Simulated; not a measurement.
With PBEsol (plane waves, PAW), LaCuSeO in the tetragonal phase (P4/nmm; La on 2c, Cu on 2b, Se on 2c, O on 2a) relaxes to a = 4.016 Å, c = 8.638 Å. Cu has 4 nearest neighbours from 2.48 Å (tetrahedral); O has 4 nearest neighbours from 2.36 Å (tetrahedral). Its formation energy from the elements is -2.03 eV/atom, with no fitted shifts.

The Kohn–Sham gap is 1.42 eV (direct). The valence maximum lies at Γ and the conduction minimum at Γ. The screened hybrid HSE06 puts the gap at 2.65 eV. Gap from PBEsol with spin–orbit coupling: 1.35 eV. Electrons at the band edge weigh 0.39, 0.39, 4.8 mₑ (principal values).

The bulk modulus is 836 kbar. The relaxed-ion elastic constants in GPa are C11 = 177, C12 = 49.3, C13 = 60.5, C33 = 101, C44 = 27.8, C66 = 46.0. The elastic constants imply a Debye temperature near 294 K. Perturbation theory gives ε∞ = 8.81 (xx = yy), 7.36 (zz). Born charges are La +4.80, Cu +0.79, Se -2.23, O -3.37 e.

Measured, for comparison: gap (eV) 2.80 [optical gap; temperature not stated; as given in Jiangang He, Cesare Franchini, Journal of Physics Condensed Matter (2017), arXiv:1706.08159] against 1.42 (1.35 with spin–orbit coupling); HSE06 2.65. The calculation is for a static lattice.

The workflow started from a Materials Project entry (that database holds measured and hypothetical structures alike); the Crystallography Open Database files this formula in space group No. 129, but the cells were not matched. Its standing as an ambient phase is unchecked. Symmetry was held in the PBEsol relaxation; its stability against distortions is not shown here. No spin polarisation was allowed. No Hubbard U is applied. The references are the lowest solids computed at this level, not always the standard phases (solids in place of the gases). Spin–orbit coupling is left out wherever it is not named.

Potentials: the later of the program's two PAW sets.
